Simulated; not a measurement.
# SiH5 (doublet): correlated methods under varied settings at distance Si1–H5 along a hydrogen transfer = 1.569 Å

What do other methods and options give for SiH5 (doublet) at this geometry, and how long do they take?

The runs use an electronic-structure code, Gaussian basis; the settings change from run to run.

7 further runs of the same task are left out: 7 that didn't finish.

**1. What is computed**

The geometry derives from fragments relaxed apart (PBE0/def2-TZVP) and kept rigid, so it is no stationary point. A hydrogen atom is moved between rigid fragments.

6 atoms, charge 0, spin multiplicity 2.

Atoms are counted from 1 here; the program's logs count them from 0.

Bond lengths: Si1–H2 1.485 Å, Si1–H3 1.485 Å, Si1–H4 1.485 Å, Si1–H5 1.569 Å. Angles: H2–Si1–H3 109.5°, H2–Si1–H4 109.5°, H2–Si1–H5 109.5°, H3–Si1–H4 109.5°, H3–Si1–H5 109.5°, H4–Si1–H5 109.5°.

**2. CCSD on ROHF/cc-pVDZ**

in.yaml reads:

```yaml
crystal:
  periodic: [false, false, false]
  atoms:
    - {symbol: Si, position_ang: [-0.088284, 0.000000, 0.000000]}
    - {symbol: H, position_ang: [-0.583156, 1.399708, 0.000000]}
    - {symbol: H, position_ang: [-0.583155, -0.699854, 1.212183]}
    - {symbol: H, position_ang: [-0.583156, -0.699854, -1.212183]}
    - {symbol: H, position_ang: [1.480716, 0.000000, 0.000000]}
    - {symbol: H, position_ang: [2.728716, 0.000000, 0.000000]}
basis:
  gaussian: {orbitals: cc-pVDZ}
magnetization: {spin_polarized: false, initial_magnetization: 1}
correlation: {method: ccsd, electrons: all}
```

Command:

```console
$ dft run in.yaml --threads 1 --pin off --events-out ev --progress --plain --max-ram 2393MiB
```

What it wrote:

```text
Functional definition: HF
  name "HF"
  cite "Fock, Z. Phys. 61, 126 (1930) doi:10.1007/BF01340294"
  parent pbe
  exchange = exact_x
  correlation = 0
399 factors; integrals over basis functions are off by at most 1.1e-3 eV
mean field evaluation 1: about -7936.9881 eV, gradient 9.9e0 eV
mean field evaluation 2: about -7937.0072 eV, gradient 1.0e1 eV
mean field evaluation 4: about -7938.0581 eV, gradient 1.1e0 eV
mean field evaluation 8: about -7938.0907 eV, gradient 1.8e-4 eV
mean field evaluation 16: about -7938.0878 eV, gradient 4.1e-1 eV
mean field -7938.09067646 eV, -291.7194517289 hartree, gradient 2.9e-6 eV, S^2 0.750000; 0 other end points of the search recorded, 0 dependent functions left out
reference -7938.09067646 eV, -291.7194517289 hartree; 10, 9 occupied and 33, 34 virtual orbitals, 399 factors
second order -3.55990379 eV of doubles, -0.04783673 eV of singles
cycle   1  -4.25728329 eV  change   -6.5e-1 eV  update   6.0e-2
cycle   2  -4.50618283 eV  change   -2.5e-1 eV  update   2.4e-2
cycle   3  -4.51903126 eV  change   -1.3e-2 eV  update   9.5e-3
cycle   4  -4.52092298 eV  change   -1.9e-3 eV  update   3.9e-3
cycle   5  -4.52142469 eV  change   -5.0e-4 eV  update   1.5e-3
cycle   6  -4.52177101 eV  change   -3.5e-4 eV  update   4.4e-4
cycle   7  -4.52203374 eV  change   -2.6e-4 eV  update   1.1e-4
cycle   8  -4.52203925 eV  change   -5.5e-6 eV  update   4.1e-5
cycle   9  -4.52202450 eV  change    1.5e-5 eV  update   1.4e-5
Total energy: -7942.61270097 eV, -291.8856330642 hartree
```

Wall time 1.8 s (1 thread of Arm Neoverse N1, shared host).

From the report: correlation -4.5220 eV; T1 0.016; largest double amplitude 0.04.

**3. BCCD/6-31G***

Changes to in.yaml since step 2:

```diff
@@ -10,4 +10,5 @@
 basis:
-  gaussian: {orbitals: cc-pVDZ}
-magnetization: {spin_polarized: false, initial_magnetization: 1}
-correlation: {method: ccsd, electrons: all}
+  gaussian: {orbitals: "6-31G*", fitting: {mean_field: def2-universal-jkfit}}
+magnetization: {spin_polarized: true, initial_magnetization: 1}
+hamiltonian: {xc: {name: B3LYP}}
+correlation: {method: bccd, electrons: outside_noble_gas}
```

Same command.

What it wrote:

```text
Functional definition: B3LYP
  name "B3LYP"
  cite "Stephens, Devlin, Chabalowski & Frisch, J. Phys. Chem. 98, 11623 (1994) doi:10.1021/j100096a001"
  cite "Becke, Phys. Rev. A 38, 3098 (1988) doi:10.1103/PhysRevA.38.3098"
  cite "Lee, Yang & Parr, Phys. Rev. B 37, 785 (1988) doi:10.1103/PhysRevB.37.785"
  cite "Vosko, Wilk & Nusair, Can. J. Phys. 58, 1200 (1980) doi:10.1139/p80-159"
  parameter a0 = 0.2
  parameter ax = 0.72
  parameter ac = 0.81
  exchange = (1 - a0 - ax)*slater_x + ax*b88_x + a0*exact_x
  correlation = (1 - ac)*vwn_rpa_c + ac*lyp_c
218 factors; integrals over basis functions are off by at most 1.1e-1 eV
mean field evaluation 1: about -7955.7614 eV, gradient 5.5e0 eV
mean field evaluation 2: about -7955.7611 eV, gradient 5.5e0 eV
mean field evaluation 4: about -7956.0870 eV, gradient 9.1e-1 eV
mean field evaluation 8: about -7956.0946 eV, gradient 8.7e-3 eV
mean field evaluation 16: about -7956.0946 eV, gradient 1.3e-6 eV
mean field -7956.09459980 eV, -292.3810837079 hartree, gradient 1.3e-6 eV, S^2 0.754751; 0 other end points of the search recorded, 0 dependent functions left out
5 core orbitals not correlated: weight in the atoms' cores, before any rotation towards them, 1.000 or more for the frozen orbitals, at most 0.000 for the correlated occupied ones
reference -7937.31784560 eV, -291.6910507185 hartree; 5, 4 occupied and 19, 20 virtual orbitals, 218 factors
second order -2.48435002 eV of doubles, -0.17422904 eV of singles
cycle   1  -3.11164409 eV  change   -4.5e-1 eV  update   5.3e-2
cycle   2  -3.29108659 eV  change   -1.8e-1 eV  update   1.9e-2
cycle   3  -3.30852402 eV  change   -1.7e-2 eV  update   5.3e-3
cycle   4  -3.30773624 eV  change    7.9e-4 eV  update   1.8e-3
cycle   5  -3.30782625 eV  change   -9.0e-5 eV  update   6.8e-4
cycle   6  -3.30805074 eV  change   -2.2e-4 eV  update   2.2e-4
cycle   7  -3.30816859 eV  change   -1.2e-4 eV  update   1.0e-4
cycle   8  -3.30820753 eV  change   -3.9e-5 eV  update   4.0e-5
cycle   9  -3.30821553 eV  change   -8.0e-6 eV  update   1.5e-5
cycle  10  -3.30822017 eV  change   -4.6e-6 eV  update   5.1e-6
Total energy: -7940.62606576 eV, -291.8126255672 hartree
```

Run time: 1.8 s. Hardware: 1 thread of Arm Neoverse N1, shared host.

From the report: ⟨S²⟩ of the determinant 0.755 (pure doublet: 0.75); correlation -3.3082 eV; largest double amplitude 0.05.

**4. CCSD on UHF/cc-pVDZ**

Changes to in.yaml since step 3:

```diff
@@ -10,5 +10,5 @@
 basis:
-  gaussian: {orbitals: "6-31G*", fitting: {mean_field: def2-universal-jkfit}}
+  gaussian: {orbitals: cc-pVDZ}
 magnetization: {spin_polarized: true, initial_magnetization: 1}
-hamiltonian: {xc: {name: B3LYP}}
-correlation: {method: bccd, electrons: outside_noble_gas}
+correlation: {method: ccsd, electrons: outside_noble_gas}
+output: {forces: true}
```

Launched as before.

What it wrote:

```text
Functional definition: HF
  name "HF"
  cite "Fock, Z. Phys. 61, 126 (1930) doi:10.1007/BF01340294"
  parent pbe
  exchange = exact_x
  correlation = 0
399 factors; integrals over basis functions are off by at most 1.1e-3 eV
mean field evaluation 1: about -7937.0032 eV, gradient 8.2e0 eV
mean field evaluation 2: about -7937.0225 eV, gradient 8.2e0 eV
mean field evaluation 4: about -7938.1490 eV, gradient 1.2e0 eV
mean field evaluation 8: about -7938.1865 eV, gradient 2.2e-3 eV
mean field evaluation 16: about -7938.1229 eV, gradient 1.2e0 eV
mean field -7938.18652430 eV, -291.7229740718 hartree, gradient 2.5e-6 eV, S^2 0.764925; 0 other end points of the search recorded, 0 dependent functions left out
5 core orbitals not correlated: weight in the atoms' cores, before any rotation towards them, 1.000 or more for the frozen orbitals, at most 0.000 for the correlated occupied ones
reference -7938.18652430 eV, -291.7229740718 hartree; 5, 4 occupied and 33, 34 virtual orbitals, 399 factors
second order -3.32688127 eV of doubles, -0.00000000 eV of singles
cycle   1  -3.97985927 eV  change   -6.5e-1 eV  update   5.9e-2
cycle   2  -4.22465465 eV  change   -2.4e-1 eV  update   2.2e-2
cycle   3  -4.23683995 eV  change   -1.2e-2 eV  update   7.6e-3
cycle   4  -4.23821197 eV  change   -1.4e-3 eV  update   3.3e-3
cycle   5  -4.23909724 eV  change   -8.9e-4 eV  update   1.5e-3
cycle   6  -4.23956649 eV  change   -4.7e-4 eV  update   4.9e-4
cycle   7  -4.23976290 eV  change   -2.0e-4 eV  update   1.0e-4
cycle   8  -4.23973762 eV  change    2.5e-5 eV  update   3.1e-5
cycle   9  -4.23971896 eV  change    1.9e-5 eV  update   1.1e-5
cycle  10  -4.23972197 eV  change   -3.0e-6 eV  update   3.7e-6
cycle  11  -4.23972199 eV  change   -2.2e-8 eV  update   1.1e-6
the calculation of the forces begins
Total energy: -7942.42624629 eV, -291.8787809811 hartree
Atom 0 at    -0.088284     0.000000     0.000000 Å, force     0.055649    -0.000001    -0.000000 eV/Å
Atom 1 at    -0.583156     1.399708     0.000000 Å, force     0.005345     0.117064    -0.000000 eV/Å
Atom 2 at    -0.583155    -0.699854     1.212183 Å, force     0.005345    -0.058532     0.101379 eV/Å
Atom 3 at    -0.583156    -0.699854    -1.212183 Å, force     0.005345    -0.058532    -0.101379 eV/Å
Atom 4 at     1.480716     0.000000     0.000000 Å, force    -0.292171     0.000001     0.000000 eV/Å
Atom 5 at     2.728716     0.000000     0.000000 Å, force     0.220488    -0.000000    -0.000000 eV/Å
Dipole moment:    -0.103528    -0.000000     0.000000 e Å
```

Wall time 3 s (1 thread of Arm Neoverse N1, shared host).

From the report: ⟨S²⟩ of the determinant 0.765 (pure doublet: 0.75); correlation -4.2397 eV; T1 0.014; largest double amplitude 0.04.

**5. CCSD(T) on UHF/cc-pVDZ**

Changes to in.yaml since step 4:

```diff
@@ -10,5 +10,4 @@
 basis:
-  gaussian: {orbitals: cc-pVDZ}
+  gaussian: {orbitals: cc-pVDZ, fitting: {mean_field: def2-universal-jkfit}}
 magnetization: {spin_polarized: true, initial_magnetization: 1}
-correlation: {method: ccsd, electrons: outside_noble_gas}
-output: {forces: true}
+correlation: {method: ccsd_t, electrons: all}
```

Launched as before.

What it wrote:

```text
Functional definition: HF
  name "HF"
  cite "Fock, Z. Phys. 61, 126 (1930) doi:10.1007/BF01340294"
  parent pbe
  exchange = exact_x
  correlation = 0
218 factors; integrals over basis functions are off by at most 4.5e-1 eV
mean field evaluation 1: about -7937.0243 eV, gradient 8.2e0 eV
mean field evaluation 2: about -7937.9308 eV, gradient 3.4e0 eV
mean field evaluation 4: about -7938.1807 eV, gradient 4.3e-1 eV
mean field evaluation 8: about -7937.0243 eV, gradient 8.2e0 eV
mean field -7938.18610508 eV, -291.7229586658 hartree, gradient 2.3e-6 eV, S^2 0.764933; 0 other end points of the search recorded, 0 dependent functions left out
reference -7938.18610508 eV, -291.7229586658 hartree; 10, 9 occupied and 33, 34 virtual orbitals, 218 factors
second order -3.51162067 eV of doubles, -0.00000000 eV of singles
cycle   1  -4.16074700 eV  change   -6.5e-1 eV  update   5.9e-2
cycle   2  -4.40860105 eV  change   -2.5e-1 eV  update   2.2e-2
cycle   3  -4.41957634 eV  change   -1.1e-2 eV  update   7.6e-3
cycle   4  -4.42141622 eV  change   -1.8e-3 eV  update   3.3e-3
cycle   5  -4.42225121 eV  change   -8.3e-4 eV  update   1.5e-3
cycle   6  -4.42265191 eV  change   -4.0e-4 eV  update   4.9e-4
cycle   7  -4.42288180 eV  change   -2.3e-4 eV  update   1.0e-4
cycle   8  -4.42285764 eV  change    2.4e-5 eV  update   3.3e-5
cycle   9  -4.42283930 eV  change    1.8e-5 eV  update   1.1e-5
perturbative correction -0.08409108 eV, -0.0030902901 hartree
Total energy: -7942.69303546 eV, -291.8885853024 hartree
```

Wall time 2.7 s (1 thread of Arm Neoverse N1, shared host).

From the report: ⟨S²⟩ of the determinant 0.765 (pure doublet: 0.75); correlation -4.5069 eV; T1 0.010; largest double amplitude 0.04.

**6. BCCD(T) on UHF/cc-pVDZ**

Changes to in.yaml since step 5:

```diff
@@ -10,4 +10,6 @@
 basis:
-  gaussian: {orbitals: cc-pVDZ, fitting: {mean_field: def2-universal-jkfit}}
+  gaussian: {orbitals: cc-pVDZ}
 magnetization: {spin_polarized: true, initial_magnetization: 1}
-correlation: {method: ccsd_t, electrons: all}
+correlation: {method: bccd_t, electrons: outside_noble_gas}
+scf: {lower_state_search: light}
+output: {forces: true}
```

Launched as before.

What it wrote:

```text
Functional definition: HF
  name "HF"
  cite "Fock, Z. Phys. 61, 126 (1930) doi:10.1007/BF01340294"
  parent pbe
  exchange = exact_x
  correlation = 0
399 factors; integrals over basis functions are off by at most 1.1e-3 eV
mean field evaluation 1: about -7937.0032 eV, gradient 8.2e0 eV
mean field evaluation 2: about -7937.0225 eV, gradient 8.2e0 eV
mean field evaluation 4: about -7938.1490 eV, gradient 1.2e0 eV
mean field evaluation 8: about -7938.1865 eV, gradient 2.2e-3 eV
mean field evaluation 16: about -7938.1229 eV, gradient 1.2e0 eV
mean field -7938.18652430 eV, -291.7229740718 hartree, gradient 2.5e-6 eV, S^2 0.764925; 0 other end points of the search recorded, 0 dependent functions left out
5 core orbitals not correlated: weight in the atoms' cores, before any rotation towards them, 1.000 or more for the frozen orbitals, at most 0.000 for the correlated occupied ones
reference -7938.18652430 eV, -291.7229740718 hartree; 5, 4 occupied and 33, 34 virtual orbitals, 399 factors
second order -3.32688127 eV of doubles, -0.00000000 eV of singles
cycle   1  -3.98983179 eV  change   -6.6e-1 eV  update   5.9e-2
cycle   2  -4.22799952 eV  change   -2.4e-1 eV  update   2.3e-2
cycle   3  -4.23620506 eV  change   -8.2e-3 eV  update   8.0e-3
cycle   4  -4.23583853 eV  change    3.7e-4 eV  update   3.5e-3
cycle   5  -4.23624378 eV  change   -4.1e-4 eV  update   1.6e-3
cycle   6  -4.23671518 eV  change   -4.7e-4 eV  update   5.5e-4
cycle   7  -4.23700264 eV  change   -2.9e-4 eV  update   1.4e-4
cycle   8  -4.23695466 eV  change    4.8e-5 eV  update   4.5e-5
cycle   9  -4.23692591 eV  change    2.9e-5 eV  update   1.6e-5
cycle  10  -4.23693082 eV  change   -4.9e-6 eV  update   4.8e-6
cycle  11  -4.23693069 eV  change    1.3e-7 eV  update   1.3e-6
perturbative correction -0.08129828 eV, -0.0029876568 hartree
the calculation of the forces begins
Total energy: -7942.50475327 eV, -291.8816660596 hartree
Atom 0 at    -0.088284     0.000000     0.000000 Å, force     0.051402    -0.000001    -0.000000 eV/Å
Atom 1 at    -0.583156     1.399708     0.000000 Å, force    -0.001571     0.135477    -0.000000 eV/Å
Atom 2 at    -0.583155    -0.699854     1.212183 Å, force    -0.001571    -0.067738     0.117325 eV/Å
Atom 3 at    -0.583156    -0.699854    -1.212183 Å, force    -0.001571    -0.067738    -0.117325 eV/Å
Atom 4 at     1.480716     0.000000     0.000000 Å, force    -0.248495     0.000001     0.000000 eV/Å
Atom 5 at     2.728716     0.000000     0.000000 Å, force     0.201806    -0.000000    -0.000000 eV/Å
Dipole moment:    -0.103094    -0.000000     0.000000 e Å
```

Wall time 5.5 s (1 thread of Arm Neoverse N1, shared host).

From the report: ⟨S²⟩ of the determinant 0.765 (pure doublet: 0.75); correlation -4.3182 eV; largest double amplitude 0.04.

**7. HF/cc-pVDZ**

Changes to in.yaml since step 6:

```diff
@@ -11,5 +11,5 @@
   gaussian: {orbitals: cc-pVDZ}
-magnetization: {spin_polarized: true, initial_magnetization: 1}
-correlation: {method: bccd_t, electrons: outside_noble_gas}
-scf: {lower_state_search: light}
-output: {forces: true}
+magnetization: {spin_polarized: false, initial_magnetization: 1}
+hamiltonian: {xc: hf}
+accuracy: high
+output: {forces: true, orbitals: {seedname: orbitals}}
```

The command is unchanged.

What it wrote:

```text
Functional definition: HF
  name "HF"
  cite "Fock, Z. Phys. 61, 126 (1930) doi:10.1007/BF01340294"
  parent pbe
  exchange = exact_x
  correlation = 0
960 factors; integrals over basis functions are off by at most 3.9e-9 eV
mean field evaluation 1: about -7936.9892 eV, gradient 9.9e0 eV
mean field evaluation 2: about -7937.0074 eV, gradient 1.0e1 eV
mean field evaluation 4: about -7938.0582 eV, gradient 1.1e0 eV
mean field evaluation 8: about -7938.0907 eV, gradient 1.8e-4 eV
mean field -7938.09071208 eV, -291.7194530379 hartree, gradient 3.6e-8 eV, S^2 0.750000; 0 other end points of the search recorded, 0 dependent functions left out
the calculation of the forces begins
reference -7938.09071208 eV, -291.7194530379 hartree; 10, 9 occupied and 33, 34 virtual orbitals, 960 factors
Total energy: -7938.09071208 eV, -291.7194530379 hartree
Atom 0 at    -0.088284     0.000000     0.000000 Å, force     0.484519    -0.000001    -0.000000 eV/Å
Atom 1 at    -0.583156     1.399708     0.000000 Å, force     0.019771     0.042408    -0.000000 eV/Å
Atom 2 at    -0.583155    -0.699854     1.212183 Å, force     0.019770    -0.021204     0.036725 eV/Å
Atom 3 at    -0.583156    -0.699854    -1.212183 Å, force     0.019770    -0.021204    -0.036725 eV/Å
Atom 4 at     1.480716     0.000000     0.000000 Å, force    -1.588746     0.000001     0.000000 eV/Å
Atom 5 at     2.728716     0.000000     0.000000 Å, force     1.044916    -0.000000    -0.000000 eV/Å
Dipole moment:    -0.085521     0.000000     0.000000 e Å
```

It took 1.5 s on 1 thread of Arm Neoverse N1, shared host.

**8. CCSD/def2-mTZVP**

Changes to in.yaml since step 7:

```diff
@@ -10,6 +10,5 @@
 basis:
-  gaussian: {orbitals: cc-pVDZ}
+  gaussian: {orbitals: def2-mTZVP}
 magnetization: {spin_polarized: false, initial_magnetization: 1}
-hamiltonian: {xc: hf}
-accuracy: high
-output: {forces: true, orbitals: {seedname: orbitals}}
+hamiltonian: {xc: {name: r2SCAN}}
+correlation: {method: ccsd, electrons: valence}
```

Same command.

What it wrote:

```text
Functional definition: r2SCAN
  name "r2SCAN"
  cite "Furness, Kaplan, Ning, Perdew & Sun, J. Phys. Chem. Lett. 11, 8208 (2020) doi:10.1021/acs.jpclett.0c02405"
  cite "Furness, Kaplan, Ning, Perdew & Sun, J. Phys. Chem. Lett. 11, 9248 (2020) doi:10.1021/acs.jpclett.0c03077"
  parent r2scan
  parameter k0 = 0.174
  parameter k1 = 0.065
  parameter a1 = 4.9479
  exchange = r2scan_x(k0 = k0, k1 = k1, a1 = a1)
  correlation = r2scan_c
366 factors; integrals over basis functions are off by at most 7.0e-4 eV
mean field evaluation 1: about -7954.5348 eV, gradient 9.7e0 eV
mean field evaluation 2: about -7954.5301 eV, gradient 9.7e0 eV
mean field evaluation 4: about -7954.9583 eV, gradient 2.4e0 eV
mean field evaluation 8: about -7954.9905 eV, gradient 4.6e-2 eV
mean field evaluation 16: about -7954.9905 eV, gradient 1.8e-6 eV
mean field -7954.99051918 eV, -292.3405094938 hartree, gradient 1.9e-6 eV, S^2 0.750000; 0 other end points of the search recorded, 0 dependent functions left out
5 core orbitals not correlated: weight in the atoms' cores, before any rotation towards them, 1.000 or more for the frozen orbitals, at most 0.000 for the correlated occupied ones
reference -7937.73866939 eV, -291.7065157074 hartree; 5, 4 occupied and 27, 28 virtual orbitals, 366 factors
second order -2.58190758 eV of doubles, -0.24065628 eV of singles
cycle   1  -3.24904654 eV  change   -4.3e-1 eV  update   5.3e-2
cycle   2  -3.43946673 eV  change   -1.9e-1 eV  update   1.9e-2
cycle   3  -3.44973233 eV  change   -1.0e-2 eV  update   4.3e-3
cycle   4  -3.45055306 eV  change   -8.2e-4 eV  update   1.8e-3
cycle   5  -3.45053274 eV  change    2.0e-5 eV  update   8.0e-4
cycle   6  -3.45073743 eV  change   -2.0e-4 eV  update   2.8e-4
cycle   7  -3.45082599 eV  change   -8.9e-5 eV  update   9.4e-5
cycle   8  -3.45084383 eV  change   -1.8e-5 eV  update   2.9e-5
cycle   9  -3.45084026 eV  change    3.6e-6 eV  update   7.4e-6
Total energy: -7941.18950965 eV, -291.8333317481 hartree
```

Run time: 3.8 s. Hardware: 1 thread of Arm Neoverse N1, shared host.

From the report: correlation -3.4508 eV; T1 0.021; largest double amplitude 0.04. The orbitals are Kohn-Sham ones, so correlation energy and T1 don't compare with those on Hartree-Fock orbitals.

**9. CISD/def2-TZVP**

Changes to in.yaml since step 8:

```diff
@@ -10,5 +10,4 @@
 basis:
-  gaussian: {orbitals: def2-mTZVP}
+  gaussian: {orbitals: def2-TZVP}
 magnetization: {spin_polarized: false, initial_magnetization: 1}
-hamiltonian: {xc: {name: r2SCAN}}
-correlation: {method: ccsd, electrons: valence}
+correlation: {active_space: {ras: {orbitals: [9, 1, 57], electrons: 19, max_holes: 2, max_particles: 2}, fixed_orbitals: true}}
```

The command is unchanged.

What it wrote:

```text
Functional definition: HF
  name "HF"
  cite "Fock, Z. Phys. 61, 126 (1930) doi:10.1007/BF01340294"
  parent pbe
  exchange = exact_x
  correlation = 0
468 factors; integrals over basis functions are off by at most 1.0e-3 eV
mean field evaluation 1: about -7937.2488 eV, gradient 1.0e1 eV
mean field evaluation 2: about -7937.2589 eV, gradient 1.0e1 eV
mean field evaluation 4: about -7938.4563 eV, gradient 1.2e0 eV
mean field evaluation 8: about -7938.4892 eV, gradient 3.9e-4 eV
mean field -7938.48922590 eV, -291.7340981506 hartree, gradient 5.3e-6 eV, S^2 0.750000; 0 other end points of the search recorded, 0 dependent functions left out
reference -7938.48922590 eV, -291.7340981506 hartree; 10, 9 occupied and 57, 58 virtual orbitals, 468 factors
state -7945.54124927 eV, -291.9932552293 hartree
Total energy: -7945.54124927 eV, -291.9932552293 hartree
```

It took 85 s on 1 thread of Arm Neoverse N1, shared host; peak memory 0.38 GiB.

From the report: 348,924 determinants.

**10. The runs in one table**

Where basis and cores are those of an earlier UCCSDT(Q)/cc-pVDZ run (-7942.5260 eV), and the state is the same kind, the miss against it is given.

| level | correlated | functions | energy (eV) | from UCCSDT(Q) (meV) | time |
| --- | --- | --- | --- | --- | --- |
| CCSD on ROHF/cc-pVDZ | all | 43 | -7942.6127 |  | 1.8 s |
| BCCD/6-31G* (on B3LYP orbitals) | outside noble gas | 29 | -7940.6261 |  | 1.8 s |
| CCSD on UHF/cc-pVDZ | outside noble gas | 43 | -7942.4262 | 99.8 | 3 s |
| CCSD(T) on UHF/cc-pVDZ | all | 43 | -7942.6930 |  | 2.7 s |
| BCCD(T) on UHF/cc-pVDZ | outside noble gas | 43 | -7942.5048 | 21.3 | 5.5 s |
| HF/cc-pVDZ |  | 43 | -7938.0907 | 4435.3 | 1.5 s |
| CCSD/def2-mTZVP (on r2SCAN orbitals) | valence | 37 | -7941.1895 |  | 3.8 s |
| CISD/def2-TZVP | all | 67 | -7945.5412 |  | 85 s |

**11. Outcome**

| quantity | value |
| --- | --- |
| runs | 8 |
| quickest | HF/cc-pVDZ, 1.5 s |
| slowest | CISD/def2-TZVP, 85 s |

What this shows: Total energies in different bases, with other cores or another treatment of relativity can't be set against each other. CISD/def2-TZVP took 57 times as long as HF/cc-pVDZ; the jobs differ in more than the method. Among the correlated runs with a miss given, it spans +21 to +100 meV. Hartree-Fock, CASSCF and CASCI lack dynamic correlation by design.
